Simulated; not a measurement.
Ag₂PdO₂:
```
CELL_PARAMETERS angstrom
     -1.48894     2.24891     4.96295
      1.48894    -2.24891     4.96295
      1.48894     2.24891    -4.96295
ATOMIC_POSITIONS crystal
  Pd 0.00000 0.00000 0.00000
  O  0.86022 0.36022 0.50000
  O  0.13978 0.63978 0.50000
  Ag 0.36015 0.36015 0.00000
  Ag 0.63985 0.63985 0.00000
```

Relaxed with PBEsol. Special points in fractions of this cell's reciprocal vectors: Γ (0.000, 0.000, 0.000); X (0.500, 0.500, -0.500); F2 (0.273, 0.727, -0.273); Σ0 (-0.273, 0.273, 0.273); Y0 (0.301, -0.301, 0.301); U0 (0.699, 0.301, -0.301); R (0.000, 0.500, 0.000); W (0.250, 0.250, 0.250); S (0.500, 0.000, 0.000); T (0.000, 0.000, 0.500).

Task: List the band energies nearest the Fermi level at these points for PBEsol (plane waves, PAW).

Result: In eV from the Fermi level; about four levels below and three above (degenerate sets whole), none deeper than 8.9 eV; points with the same levels are listed once.

```json
[
 {"k": "Γ", "below": "-2.07 -1.82 -0.82 -0.03", "above": "1.74 3.76 6.02"},
 {"k": "X", "below": "-2.56 -2.55 -1.91 -1.78 -0.85", "above": "1.55 1.79 1.87"},
 {"k": "F2", "below": "-2.11 -1.78 -1.06 -0.86", "above": "1.18 2.90 4.43"},
 {"k": "Y0", "below": "-1.98 -1.74 -0.89 -0.13", "above": "1.75 1.83 3.46"},
 {"k": "R", "below": "-2.02 -1.83 -1.21 -0.86", "above": "1.41 2.89 4.38"},
 {"k": "W", "below": "-2.10 -1.80 -0.67 -0.27", "above": "0.00 0.90 2.54"},
 {"k": "S", "below": "-1.95 -1.84 -0.92 -0.34", "above": "1.81 2.02 3.21"},
 {"k": "T", "below": "-1.80 -0.62 -0.30 -0.01", "above": "1.49 1.81 5.51"}
]
```

Space group Immm. The workflow started from an entry of the Crystallography Open Database (COD). Its standing as an ambient phase is unchecked. The PBEsol relaxation kept the symmetry of its start; its stability against distortions is not shown here. No spin polarisation was allowed. The measured gap is 0.18 eV (electrical transport; temperature not stated; as given in Jiangang He, Cesare Franchini, Journal of Physics Condensed Matter (2017), arXiv:1706.08159), which this level misses. Spin–orbit coupling is left out wherever it is not named.

Potentials: the later of the program's two PAW sets.
